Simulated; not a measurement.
**Data sheet: SnO2 (DFT)**

SnO₂:
```
CELL_PARAMETERS angstrom
      4.82744     0.00000     0.00000
      0.00000     4.82744     0.00000
      0.00000     0.00000     3.23819
ATOMIC_POSITIONS crystal
  Sn 0.00000 0.00000 0.00000
  Sn 0.50000 0.50000 0.50000
  O  0.30657 0.30657 0.00000
  O  0.19343 0.80657 0.50000
  O  0.69343 0.69343 0.00000
  O  0.80657 0.19343 0.50000
```

Space group P4_2/mnm (No. 136), rutile; conventional cell a = 4.827 Å, b = 4.827 Å, c = 3.238 Å, α = 90.00°, β = 90.00°, γ = 90.00°.

Method: the unnamed program at the PBE level (PAW). Geometry: relaxed at this level of theory. Other levels are named where they apply.

Cell and energy:

```yaml
volume_per_atom: 12.58 Å³
density: 6.63 g/cm³
Formation energy from the elements (no fitted shifts): -1.60 eV/atom
```

Electronic structure:

```yaml
band_gap: 0.68 eV (direct)
valence_band_maximum: at Γ
conduction_band_minimum: at Γ
electron_effective_mass: 0.16, 0.17, 0.17 mₑ (principal values)
Electron effective mass with spin–orbit coupling: 0.16, 0.17, 0.17 mₑ (principal values)
HSE06 gap on the PBE cell: 2.38 eV
Gap with spin–orbit coupling: 0.69 eV
Z2 indices of the occupied bands with spin–orbit coupling: 0;(000)
```

Mechanics:

```yaml
Bulk modulus (Birch–Murnaghan fit): 165 GPa
Pressure derivative B′: 5.7
Elastic constants (relaxed ions, GPa): C11 = 209, C12 = 140, C13 = 128, C33 = 376, C44 = 84.6, C66 = 177
mechanical_stability: stable (all eigenvalues of C positive)
hill_bulk_and_shear_moduli: 172 and 84.2 GPa
Young's modulus: 217 GPa
Poisson's ratio: 0.29
debye_temperature_from_the_elastic_constants: 509 K
```

Dielectric response:

```yaml
Electronic dielectric constant ε∞ (DFPT): 4.76 (xx = yy), 5.04 (zz)
Static dielectric constant ε0 (ions relaxed, cell fixed): 14.0 (xx = yy), 10.9 (zz)
Born charges (a third of the trace): Sn +4.30, O -2.15 e
```

Phonons:

```yaml
Highest zone-centre frequency (without LO–TO term): 706 cm⁻¹
zone_centre_stability: no imaginary mode at Γ
dynamical_stability_on_the_path: stable (no imaginary branch)
zero_point_energy: 66.4 meV/atom
Vibrational entropy at 300 K: 19.2 J/(K·mol of atoms)
```

Charges:

```yaml
bader_charges: Sn +2.47, O -1.23 e
```

Measured values beside these (the calculation is for a static lattice, so differences also hold thermal and zero-point effects unless the basis says static lattice):

| quantity | measured | PBE | basis and source |
|---|---|---|---|
| a (Å) | 4.737 | 4.827 | room temperature; as given in Zenji Hiroi, Progress in Solid State Chemistry (2015), arXiv:1503.02262 |
| c (Å) | 3.186 | 3.238 | room temperature; as given in Zenji Hiroi, Progress in Solid State Chemistry (2015), arXiv:1503.02262 |
| ε∞ | 4.06 | 4.85 | temperature not stated; as given in Jiangang He, Cesare Franchini, Journal of Physics Condensed Matter (2017), arXiv:1706.08159 |
| K_Hill (GPa) | 212 | 172 | temperature not stated; as given in Cormac Toher, Corey Oses, Jose J. Plata et al., Physical Review Materials (2017), arXiv:1611.05714 |
| C11 (GPa) | 262 | 209 | temperature not stated; as given in arXiv:1811.08464 |
| C12 (GPa) | 177 | 140 | temperature not stated; as given in arXiv:1811.08464 |
| C13 (GPa) | 156 | 128 | temperature not stated; as given in arXiv:1811.08464 |
| C33 (GPa) | 450 | 376 | temperature not stated; as given in arXiv:1811.08464 |
| C44 (GPa) | 103 | 84.6 | temperature not stated; as given in arXiv:1811.08464 |

The PBE relaxation kept the symmetry of its start. The references are the lowest solids computed at this level, not always the standard phases (solids in place of the gases). Spin–orbit coupling is left out wherever it is not named.

Potentials: the later of the program's two PAW sets.
